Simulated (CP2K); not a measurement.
# C3H6O (acetone): SVWN5/cc-pVDZ

What is the energy change on altering one bond length of C3H6O (acetone) at SVWN5/cc-pVDZ? 

The results are computed with CP2K 2026.2.

1 further run of the same task is left out (set aside as unsound or not needed).

**Experimental background.**

From NIST CCCBDB, for the gas: dipole moment 2.88 D.

The runs below are set against these values where they give the same quantity.

### Step 1. The structure to begin with

The species is C3H6O (10 atoms), meant as a singlet with charge 0. SMILES: `CC(C)=O`. The shape is that of a PBE0-D4/def2-TZVP optimisation.

Bond lengths: C1–C2 1.506 Å, C2–C3 1.506 Å, C2–O4 1.206 Å, C1–H5 1.093 Å, C1–H6 1.094 Å, C1–H7 1.088 Å, C3–H8 1.094 Å, C3–H9 1.088 Å, C3–H10 1.093 Å. Some angles: C1–C2–C3 116.4°, C1–C2–O4 121.8°, C3–C2–O4 121.8°, C2–C1–H5 110.6°, C2–C1–H6 109.7°, C2–C1–H7 110.1°, C2–C3–H8 109.7°, C2–C3–H9 110.1°, C2–C3–H10 110.6°, H5–C1–H6 106.8°.

### Step 2. A single-point energy at SVWN5/cc-pVDZ

calc.inp reads:

```
&GLOBAL
   PROJECT calc
   RUN_TYPE ENERGY
   PRINT_LEVEL MEDIUM
&END GLOBAL

&FORCE_EVAL
   METHOD QUICKSTEP
   &DFT
      BASIS_SET_FILE_NAME ./cc_pvdz.basis
      POTENTIAL_FILE_NAME POTENTIAL
      CHARGE 0
      MULTIPLICITY 1
      &QS
         METHOD GAPW
         EPS_DEFAULT 1.0E-10
      &END QS
      &MGRID
         CUTOFF 280
         REL_CUTOFF 50
         NGRIDS 4
      &END MGRID
      &POISSON
         PERIODIC NONE
         POISSON_SOLVER MULTIPOLE
      &END POISSON
      &SCF
         SCF_GUESS ATOMIC
         EPS_SCF 1.0E-06
         MAX_SCF 40
         &OT ON
            MINIMIZER DIIS
            PRECONDITIONER FULL_ALL
         &END OT
         &OUTER_SCF
            EPS_SCF 1.0E-06
            MAX_SCF 8
         &END OUTER_SCF
      &END SCF
      &XC
         &XC_FUNCTIONAL
            &LDA_X
            &END LDA_X
            &LDA_C_VWN
            &END LDA_C_VWN
         &END XC_FUNCTIONAL
      &END XC
      &PRINT
         &MOMENTS
            PERIODIC F
            REFERENCE COM
            MAX_MOMENT 1
         &END MOMENTS
         &MO_CUBES
            NLUMO 1
            NHOMO -1
            WRITE_CUBE F
         &END MO_CUBES
         &LOWDIN ON
         &END LOWDIN
         &HIRSHFELD OFF
         &END HIRSHFELD
      &END PRINT
   &END DFT
   &SUBSYS
      &CELL
         ABC [angstrom] 10.1 10.2 10.2
         PERIODIC NONE
      &END CELL
      &COORD
         C     -0.763500     0.843700    -0.605500
         C      0.498000     0.046700    -0.400600
         C      0.525100    -0.866200     0.797100
         O      1.435000     0.134800    -1.154100
         H     -1.637300     0.186500    -0.611300
         H     -0.898500     1.540800     0.227000
         H     -0.707800     1.399400    -1.539600
         H     -0.233900    -1.646100     0.683600
         H      1.506700    -1.325600     0.895800
         H      0.276100    -0.314000     1.707400
      &END COORD
      &TOPOLOGY
         &CENTER_COORDINATES
         &END CENTER_COORDINATES
      &END TOPOLOGY
      &KIND C
         BASIS_SET cc-pVDZ
         POTENTIAL ALL
         LEBEDEV_GRID 194
         RADIAL_GRID 100
      &END KIND
      &KIND O
         BASIS_SET cc-pVDZ
         POTENTIAL ALL
         LEBEDEV_GRID 194
         RADIAL_GRID 100
      &END KIND
      &KIND H
         BASIS_SET cc-pVDZ
         POTENTIAL ALL
         LEBEDEV_GRID 194
         RADIAL_GRID 100
      &END KIND
   &END SUBSYS
&END FORCE_EVAL
```

Started as:

```bash
$ OMP_NUM_THREADS=1 cp2k.psmp calc.inp > calc.out
```

The log of the run, cut to the lines that bear on the results:

```text
CP2K| version string:                                       CP2K version 2026.2
[...]
 GLOBAL| Method name                                                        CP2K
[...]
 GLOBAL| Run type                                                         ENERGY
[...]
 DFT| Spin restricted Kohn-Sham (RKS) calculation                            RKS
 DFT| Multiplicity                                                             1
[...]
 DFT| Charge                                                                   0
[...]
 FUNCTIONAL| LDA_X:
[...]
 FUNCTIONAL| LDA_C_VWN:
[...]
 QS| Method:                                                                GAPW
[...]
 QS| Density cutoff [a.u.]:                                                140.0
[...]
 QS| Relative density cutoff [a.u.]:                                        25.0
[...]
                             - Atoms:                                         10
[...]
                             - Spherical basis functions:                     86
[...]
 Number of electrons:                                                         32
[...]
     1 OT DIIS     0.15E+00    0.5     0.53447077      -173.9446373094 -1.74E+02
[...]
     6 OT DIIS     0.15E+00    0.5     0.00000097      -191.5007816795 -1.90E-09
  *** SCF run converged in     6 steps ***
[...]
  Overlap energy of the core charge distribution:               0.00000733618594
  Self energy of the core charge distribution:               -168.71120383823850
  Core Hamiltonian energy:                                    -25.44926384583383
  Hartree energy:                                              59.98068896057136
  Exchange-correlation energy:                                -11.10003388862301
[...]
                     Mulliken Population Analysis
 #  Atom  Element  Kind  Atomic population                           Net charge
       1     C        1          6.130171                             -0.130171
       2     C        1          6.086917                             -0.086917
       3     C        1          6.129954                             -0.129954
       4     O        2          8.135034                             -0.135034
       5     H        3          0.920576                              0.079424
       6     H        3          0.913127                              0.086873
       7     H        3          0.925183                              0.074817
       8     H        3          0.913112                              0.086888
       9     H        3          0.925247                              0.074753
      10     H        3          0.920679                              0.079321
 # Total charge                             32.000000                 -0.000000
[...]
  Dipole moment [Debye]
    X= -0.2079019E+01 Y= -0.1944475E+00 Z=  0.1672496E+01  Total=      2.6753261
[...]
 HOMO - LUMO gap [eV] :    3.991845
 ENERGY| Total FORCE_EVAL ( QS ) energy [hartree]           -191.500781679525289
[...]
```

Wall time 25 s (1 thread of Arm Neoverse V2, shared host); peak memory 0.56 GiB.

### Step 3. The distorted shape, same level

molecule.xyz reads:

```xyz
10

C     -1.141923     1.082783    -0.666966
C      0.498000     0.046700    -0.400600
C      0.525100    -0.866200     0.797100
O      1.435000     0.134800    -1.154100
H     -2.015723     0.425583    -0.672766
H     -1.276923     1.779883     0.165534
H     -1.086223     1.638483    -1.601066
H     -0.233900    -1.646100     0.683600
H      1.506700    -1.325600     0.895800
H      0.276100    -0.314000     1.707400
```

qs.inp reads:

```
&GLOBAL
 PROJECT qs
 RUN_TYPE ENERGY
 PRINT_LEVEL MEDIUM
&END GLOBAL

&FORCE_EVAL
 METHOD Quickstep
 &DFT
  BASIS_SET_FILE_NAME ./cc_pvdz.basis
  POTENTIAL_FILE_NAME POTENTIAL
  CHARGE 0
  MULTIPLICITY 1
  # Quickstep
  &QS
   METHOD GAPW
   EPS_DEFAULT 1.0E-10
  &END QS
  &MGRID
   CUTOFF 280
   REL_CUTOFF 50
   NGRIDS 4
  &END MGRID
  # cluster boundary conditions
  &POISSON
   PERIODIC NONE
   POISSON_SOLVER MULTIPOLE
  &END POISSON
  &SCF
   SCF_GUESS ATOMIC
   EPS_SCF 1.0E-07
   MAX_SCF 80
   ADDED_MOS 10
   &DIAGONALIZATION
    ALGORITHM STANDARD
   &END DIAGONALIZATION
   &MIXING
    METHOD DIRECT_P_MIXING
    ALPHA 0.4
   &END MIXING
  &END SCF
  # functional
  &XC
   &XC_FUNCTIONAL
    &LDA_X
    &END LDA_X
    &LDA_C_VWN
    &END LDA_C_VWN
   &END XC_FUNCTIONAL
  &END XC
  # extra output
  &PRINT
   &MOMENTS
    PERIODIC F
    REFERENCE COM
    MAX_MOMENT 1
   &END MOMENTS
   &MO ON
    ENERGIES T
    OCCUPATION_NUMBERS T
    NDIGITS 6
    &EACH
     QS_SCF 0
    &END EACH
    ADD_LAST NUMERIC
   &END MO
   &LOWDIN ON
   &END LOWDIN
   &HIRSHFELD OFF
   &END HIRSHFELD
  &END PRINT
 &END DFT
 &SUBSYS
  &CELL
   ABC [angstrom] 10.5 10.4 10.3
   PERIODIC NONE
  &END CELL
  &TOPOLOGY
   COORD_FILE_NAME molecule.xyz
   COORD_FILE_FORMAT XYZ
   &CENTER_COORDINATES
   &END CENTER_COORDINATES
  &END TOPOLOGY
  &KIND C
   BASIS_SET cc-pVDZ
   POTENTIAL ALL
   LEBEDEV_GRID 194
   RADIAL_GRID 100
  &END KIND
  &KIND O
   BASIS_SET cc-pVDZ
   POTENTIAL ALL
   LEBEDEV_GRID 194
   RADIAL_GRID 100
  &END KIND
  &KIND H
   BASIS_SET cc-pVDZ
   POTENTIAL ALL
   LEBEDEV_GRID 194
   RADIAL_GRID 100
  &END KIND
 &END SUBSYS
&END FORCE_EVAL
```

Started as:

```bash
$ OMP_NUM_THREADS=1 cp2k.psmp qs.inp > qs.out
```

The log of the run, cut to the lines that bear on the results:

```text
CP2K| version string:                                       CP2K version 2026.2
[...]
 GLOBAL| Method name                                                        CP2K
[...]
 GLOBAL| Run type                                                         ENERGY
[...]
 DFT| Spin restricted Kohn-Sham (RKS) calculation                            RKS
 DFT| Multiplicity                                                             1
[...]
 DFT| Charge                                                                   0
[...]
 FUNCTIONAL| LDA_X:
[...]
 FUNCTIONAL| LDA_C_VWN:
[...]
 QS| Method:                                                                GAPW
[...]
 QS| Density cutoff [a.u.]:                                                140.0
[...]
 QS| Relative density cutoff [a.u.]:                                        25.0
[...]
                             - Atoms:                                         10
[...]
                             - Spherical basis functions:                     86
[...]
 Number of electrons:                                                         32
[...]
     1 P_Mix/Diag. 0.40E+00    0.5     0.89847498      -191.7912408266 -1.92E+02
[...]
    19 DIIS/Diag.  0.49E-07    0.5     0.00000006      -191.4536615973 -2.84E-13
  *** SCF run converged in    19 steps ***
[...]
  Overlap energy of the core charge distribution:               0.00000723568742
  Self energy of the core charge distribution:               -168.71120383823850
  Core Hamiltonian energy:                                    -25.83133773304132
  Hartree energy:                                              60.33173970796227
  Exchange-correlation energy:                                -10.96588939161290
[...]
  Dipole moment [Debye]
    X= -0.1324961E+01 Y= -0.7035227E+00 Z=  0.1814902E+01  Total=      2.3546408
 ENERGY| Total FORCE_EVAL ( QS ) energy [hartree]           -191.453661597266716
[...]
```

Wall time 10 s (1 thread of Arm Neoverse V2, shared host); peak memory 0.57 GiB.

### Step 4. What came out

At SVWN5/cc-pVDZ:

```
                                                         quantity          value
                                        first shape: total energy  -191.50078 Eh
                                       first shape: dipole moment         2.68 D
                                         first shape: HOMO energy       -5.38 eV
                                         first shape: LUMO energy       -1.39 eV
                                       first shape: HOMO–LUMO gap        3.99 eV
                                    distorted shape: total energy  -191.45366 Eh
                                   distorted shape: dipole moment         2.35 D
                                     distorted shape: HOMO energy       -5.62 eV
                                     distorted shape: LUMO energy       -1.67 eV
                                   distorted shape: HOMO–LUMO gap        3.94 eV
energy change with the C1–C2 bond stretched from 1.506 to 1.958 Å       1.282 eV
```

**Reading.** With the C1–C2 bond stretched from 1.506 to 1.958 Å the energy rises by 1.28 eV (30 kcal/mol). The first shape isn't relaxed at this level, so the change isn't measured from a minimum. The measured dipole moment is 2.88 D (NIST CCCBDB); the computed value is 0.20 D (7 %) too low.
